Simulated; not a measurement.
ZrN (rock salt, space group No. 225), r²SCAN (plane waves, PAW), all energies at zero smearing, with the estimated change up to a 700 eV cutoff added, with one set of potentials and settings (totals compare only within such a set). Cell of 2 atoms (1 N, 1 Zr): -4583.727 eV.

```tsv
element	reference phase	E (eV/atom)
N	Pa-3, 8 atoms in the cell	-384.8315
Zr	P6_3/mmc, 2 atoms in the cell	-4195.0260
```

Formation energy per atom, worked out: (-4583.727 − 1×(-384.8315) − 1×(-4195.0260))/2 = -1.935 eV/atom (-187 kJ per mol of atoms), at 0 K, without zero-point energy or fitted corrections.

Measured, for comparison: ΔH_f (eV/atom) -1.89 [room temperature; 298 K; as given in Rico Friedrich, Stefano Curtarolo, The Journal of Chemical Physics (2024), arXiv:2310.18187] against -1.93. The calculation is for a static lattice.

Space group Fm-3m (rock salt). Symmetry was held in the r²SCAN relaxation; of distortions, only those at the zone centre were tested. The run is not spin-polarised. The references are the lowest solids computed at this level, not always the standard phases (solids in place of the gases).

Potentials: the later of the program's two PAW sets.
